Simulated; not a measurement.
A calculation on fcc Pb returned lattice constant a 4.999 Å, bulk modulus 43.5 GPa.

For reference: lattice constant a 4.902 Å (measured, low-temperature or extrapolated to 0 K; zero-point anharmonic expansion removed, our sources range from 4.902 to 4.912; as tabulated in Csonka et al. (2009), arXiv:0903.4037); bulk modulus 47 GPa (measured, corrected for temperature and zero-point phonon effects; as tabulated in Levämäki et al. (2014), arXiv:1402.3671).

Task: Which level of theory produced these numbers?
A. PBEsol+SOC
B. B3LYP (VWN-RPA form)
C. PBE0
D. PBEsol

Result: C, PBE0

The others give: PBEsol 4.933 Å, 47.2 GPa; B3LYP (VWN-RPA form) 5.123 Å, 34.9 GPa; PBEsol+SOC 4.936 Å, 45.1 GPa.

Unless a cell is named, each level is at its own relaxed cell (B3LYP (VWN-RPA form) 33.61, PBE0 31.24, PBEsol 30.02, PBEsol+SOC 30.06 Å³/atom).

Caveats: B3LYP (VWN-RPA form) gives a cell over a tenth larger in volume than the measured one, in the same fcc structure: the level itself overestimates it. The program's density-functional and Hartree–Fock values are scalar-relativistic unless marked +SOC, with PAW data made under PBE.
